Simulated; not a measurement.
**Question.** PbO$_{2}$ (rutile, P4_2/mnm) is relaxed with plane-wave PAW HSE06. What lattice parameters of the conventional cell result?

**Answer.** a = 4.976 Å, c = 3.359 Å.

**Question.** Give the free coordinates with the occupied sites.

**Answer.** In one choice of origin and axes:

| atom | site | symmetry | x | y | z |
|---|---|---|---|---|---|
| Pb | 2a | m.mm | 0.0000 | 0.0000 | 0.0000 |
| O | 4f | m.2m | 0.3076 | 0.3076 | 0.0000 |

**Question.** Is it a metal or does it have a gap at this level?

**Answer.** A gap of 0.28 eV, indirect.

Measured, for comparison: a (Å) 4.958 [room temperature; as given in Zenji Hiroi, Progress in Solid State Chemistry (2015), arXiv:1503.02262] against 4.976; c (Å) 3.388 [room temperature; as given in Zenji Hiroi, Progress in Solid State Chemistry (2015), arXiv:1503.02262] against 3.359. The calculation is for a static lattice.

Symmetry was held in the HSE06 relaxation. The hybrid was solved on a coarse mesh, the path and, where they were found, the r²SCAN edge points; its band edges are the extreme levels among these. Scalar-relativistic: spin–orbit coupling is off unless named, which matters more the heavier the elements.

Potentials: the later of the program's two PAW sets.
